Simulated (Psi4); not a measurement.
**PF3 (phosphorus trifluoride): M06-L/6-311+G(d,p)**

Aim: the energy change on altering one bond length of PF3 (phosphorus trifluoride) at M06-L/6-311+G**, from 2 runs. 

Program for the calculation: Psi4 1.11.

4 further runs of the same task are left out: 3 that didn't finish, 1 set aside as unsound or not needed.

**What was measured.**

NIST CCCBDB quotes, for the gas: dipole moment 1.03 D.

How close the calculation comes is told below.

**1. Starting point**

PF3: 4 atoms, total charge 0, spin state singlet. SMILES: `FP(F)F`. Geometry: relaxed at PBE0-D4/def2-TZVP.

Bond lengths: F1–P2 1.572 Å, P2–F3 1.572 Å, P2–F4 1.572 Å. Angles: F1–P2–F3 97.6°, F1–P2–F4 97.6°, F3–P2–F4 97.6°.

**2. Energy and forces at M06-L/6-311+G(d,p)**

Contents of f3p.json:

```json
{
  "schema_name": "qcschema_input",
  "schema_version": 1,
  "molecule": {
    "schema_name": "qcschema_molecule",
    "schema_version": 2,
    "symbols": ["F", "P", "F", "F"],
    "geometry": [1.57678748, -1.25326637, 1.6525655, -0.56219352, 0.59450784, 0.74133956, -2.00670017, -1.31619425, -1.01459396, 0.99210622, 1.97514175, -1.37950007],
    "molecular_charge": 0,
    "molecular_multiplicity": 1,
    "fix_symmetry": "c1",
    "fix_com": true,
    "fix_orientation": true
  },
  "driver": "gradient",
  "model": {
    "method": "m06-l",
    "basis": "6-311+G**"
  },
  "keywords": {
    "puream": true,
    "e_convergence": 1e-09,
    "d_convergence": 1e-08,
    "scf_type": "pk",
    "dft_radial_points": 99,
    "dft_spherical_points": 590
  }
}
```

Launch:

```sh
psi4 --qcschema f3p.json -n 1 --memory 1600MB
```

stdout:

```text
[...]
  Running in c1 symmetry.
[...]
  Nuclear repulsion =  190.762092295132391
[...]
  Multiplicity = 1
[...]
  Nalpha       = 21
  Nbeta        = 21
[...]
    Number of basis functions: 96
[...]
   @RKS iter   1:  -640.89760415243575   -1.29382e-01   7.00675e-03 DIIS/ADIIS
[...]
   @RKS iter  10:  -641.01522115745058   -3.86535e-12   3.33293e-09 DIIS
[...]
    Orbital Energies [Eh]
    ---------------------
    Doubly Occupied:
       1A    -76.922638     2A    -24.549543     3A    -24.549534
       4A    -24.549532     5A     -6.665002     6A     -4.777597
       7A     -4.777596     8A     -4.768292     9A     -1.273742
      10A     -1.225347    11A     -1.225330    12A     -0.646820
      13A     -0.533820    14A     -0.533814    15A     -0.495190
      16A     -0.454815    17A     -0.454812    18A     -0.416492
      19A     -0.416479    20A     -0.402801    21A     -0.303835
[...]
  @RKS Final Energy:  -641.01522115745058
   => Energetics <=
    Nuclear Repulsion Energy =            190.7620922951323905
    One-Electron Energy =               -1268.8052154758447614
    Two-Electron Energy =                 491.7768906466767476
    DFT Exchange-Correlation Energy =     -54.7489886234148884
    Empirical Dispersion Energy =           0.0000000000000000
    VV10 Nonlocal Energy =                  0.0000000000000000
    Total Energy =                       -641.0152211574505827
[...]
 Multipole Moments:
 ------------------------------------------------------------------------------------
     Multipole            Electronic (a.u.)      Nuclear  (a.u.)        Total (a.u.)
 ------------------------------------------------------------------------------------
 L = 1.  Multiply by 2.5417464519 to convert [e a0] to [Debye]
 Dipole X            :          3.1092614           -3.3731610           -0.2638996
 Dipole Y            :         -3.2895435            3.5687478            0.2792043
 Dipole Z            :         -4.0981272            4.4463366            0.3482094
 Magnitude           :                                                    0.5185054
[...]
  -Total Gradient:
     Atom            X                  Y                   Z
    ------   -----------------  -----------------  -----------------
       1       -0.013937568770     0.011996406594    -0.005429242278
       2        0.015040428145    -0.015868689771    -0.019792391756
       3        0.008894740884     0.012478418367     0.011449276209
       4       -0.010236661545    -0.008565605150     0.013933533258
[...]
```

The result, in JSON:

```text
{
 "driver": "gradient",
 "model": {
  "method": "m06-l",
  "basis": "6-311+G**"
 },
 "success": true,
 "return_result": [-0.013937568770329423, 0.011996406594241227, -0.005429242277547569, 0.015040428145383283, -0.015868689770629774, -0.019792391755617894, 0.008894740883818614, 0.012478418367116495, 0.011449276209475473, -0.01023666154476352, -0.008565605149783745, 0.013933533257600106],
 "properties": {
  "calcinfo_nbasis": 96,
  "calcinfo_nmo": 96,
  "calcinfo_nalpha": 21,
  "calcinfo_nbeta": 21,
  "calcinfo_natom": 4,
  "nuclear_repulsion_energy": 190.7620922951324,
  "return_energy": -641.0152211574506,
  "return_gradient": [-0.013937568770329423, 0.011996406594241227, -0.005429242277547569, 0.015040428145383283, -0.015868689770629774, -0.019792391755617894, 0.008894740883818614, 0.012478418367116495, 0.011449276209475473, -0.01023666154476352, -0.008565605149783745, 0.013933533257600106],
  "scf_one_electron_energy": -1268.8052154758448,
  "scf_two_electron_energy": 491.77689064667675,
  "scf_xc_energy": -54.74898862341489,
  "scf_dipole_moment": [-0.2638995993146258, 0.27920425289757844, 0.3482094019559394],
  "scf_total_energy": -641.0152211574506,
  "scf_total_gradient": [-0.013937568770329423, 0.011996406594241227, -0.005429242277547569, 0.015040428145383283, -0.015868689770629774, -0.019792391755617894, 0.008894740883818614, 0.012478418367116495, 0.011449276209475473, -0.01023666154476352, -0.008565605149783745, 0.013933533257600106],
  "scf_iterations": 10
 }
}
```

It took 38 s on 1 thread of Intel Xeon Platinum 8259CL at 2.50GHz (Skylake/Cascade Lake), shared host; peak memory 0.78 GiB.

**3. The distorted shape, same level**

Contents of job.inp:

```
memory 1600 mb

molecule m {
  0 1
  F      0.423128    -1.028519     1.435680
  P     -0.708772    -0.050719     0.953480
  F     -1.473172    -1.061819     0.024280
  F      0.525000     1.045200    -0.730000
  units angstrom
  symmetry c1
}

set globals {
  basis 6-311+G**
  puream true
  e_convergence 1e-09
  d_convergence 1e-08
  scf_type pk
  dft_radial_points 99
  dft_spherical_points 590
}

e, wfn = gradient('m06-l', return_wfn=True)
oeprop(wfn, 'QUADRUPOLE', 'MAYER_INDICES', 'MULLIKEN_CHARGES', title='M06-L')
```

Launch:

```sh
psi4 job.inp job.out -n 1
```

job.out, shortened:

```text
[...]
  Running in c1 symmetry.
[...]
  Nuclear repulsion =  167.921158378074722
[...]
  Multiplicity = 1
[...]
  Nalpha       = 21
  Nbeta        = 21
[...]
    Number of basis functions: 96
[...]
   @RKS iter   1:  -640.69215347397699   -3.20244e-01   8.39284e-03 DIIS/ADIIS
[...]
   @RKS iter  14:  -640.92726390422490   -3.18323e-12   1.10175e-09 DIIS
[...]
  @RKS Final Energy:  -640.92726390422490
   => Energetics <=
    Nuclear Repulsion Energy =            167.9211583780747219
    One-Electron Energy =               -1223.1467404637769505
    Two-Electron Energy =                 468.8456330828699947
    DFT Exchange-Correlation Energy =     -54.5473149013927525
    Empirical Dispersion Energy =           0.0000000000000000
    VV10 Nonlocal Energy =                  0.0000000000000000
    Total Energy =                       -640.9272639042249011
[...]
  -Total Gradient:
     Atom            X                  Y                   Z
    ------   -----------------  -----------------  -----------------
       1       -0.003091810757    -0.000429243879    -0.001204598980
       2       -0.033198484563    -0.030546186411     0.045381506702
       3        0.002027832222    -0.000368292004     0.002595147641
       4        0.034357661197     0.031591292585    -0.046906324530
[...]
 Multipole Moments:
 ------------------------------------------------------------------------------------
     Multipole            Electronic (a.u.)      Nuclear  (a.u.)        Total (a.u.)
 ------------------------------------------------------------------------------------
 L = 1.  Multiply by 2.5417464519 to convert [e a0] to [Debye]
 Dipole X            :         -0.8631877           -0.2136875           -1.0768753
 Dipole Y            :         -0.6345642            0.1191671           -0.5153972
 Dipole Z            :          1.1749133            0.2843096            1.4592229
 Magnitude           :                                                    1.8853716
 L = 2.  Multiply by 1.3450342976 to convert [e a0^2] to [Debye ang]
 Quadrupole XX       :       -112.3718091           91.2213986          -21.1504105
 Quadrupole XY       :        -44.4424447           42.5726273           -1.8698174
[...]
  Mulliken Charges: (a.u.)
   Center  Symbol    Alpha    Beta     Spin     Total
[...]
```

Run time: 43 s. Hardware: 1 thread of Intel Xeon Platinum 8259CL at 2.50GHz (Skylake/Cascade Lake), shared host; peak memory 0.75 GiB.

**4. Results**

At M06-L/6-311+G**:

| quantity | value |
| --- | --- |
| first shape: total energy | -641.01522 Eh |
| first shape: dipole moment | 1.32 D |
| first shape: HOMO energy | -8.27 eV |
| first shape: LUMO energy | -1.06 eV |
| first shape: HOMO–LUMO gap | 7.21 eV |
| first shape: largest force on an atom | 1.517 eV/Å |
| distorted shape: total energy | -640.92726 Eh |
| distorted shape: dipole moment | 4.79 D |
| distorted shape: HOMO energy | -7.78 eV |
| distorted shape: LUMO energy | -4.74 eV |
| distorted shape: HOMO–LUMO gap | 3.05 eV |
| distorted shape: largest force on an atom | 3.403 eV/Å |
| energy change with the P2–F4 bond stretched from 1.572 to 2.357 Å | 2.393 eV |

With the P2–F4 bond stretched from 1.572 to 2.357 Å the energy rises by 2.39 eV (231 kJ/mol). The first shape isn't relaxed at this level, so the change isn't measured from a minimum. A restricted reference can't describe the breaking bond well at this length. The largest force (first shape) is 1.52 eV/Å: the shape isn't a stationary point for this species at this level. Experiment gives 1.03 D for the dipole moment (NIST CCCBDB), so the computed value is 0.29 D (28 %) too high.
